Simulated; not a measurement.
System: zinc-blende CuCl. Method: r²SCAN+rVV10 (plane waves, PAW).

Run with plane-wave cutoff 500 eV, 10×10×10 k mesh, gaussian smearing 0.02 eV, no spin polarisation, scalar-relativistic PAW data made under PBE.

Computed at the level's own relaxed cell.

**Question.** What does this level give for the equilibrium volume per atom, lattice parameter a and band gap?

**Answer.** 
- equilibrium volume per atom = 18.87 Å³/atom
- lattice parameter a = 5.324 Å
- band gap = 0.95 eV (on the SCF k mesh)

Measured, for comparison: band gap 3.39 eV (2 K, zero-point motion not removed; as tabulated in arXiv:1206.3780); equilibrium volume per atom 19.79 Å³/atom, lattice constant a 5.409 Å (low temperature, extrapolated to low temperature; as tabulated in arXiv:1206.3780). Computed (rounded) less measured: band gap -2.44 eV, equilibrium volume per atom -4.6 %, lattice constant a -1.6 %.

Computed values are for the static lattice.

It cost about 30 core-seconds (a rough figure) of CPU time.
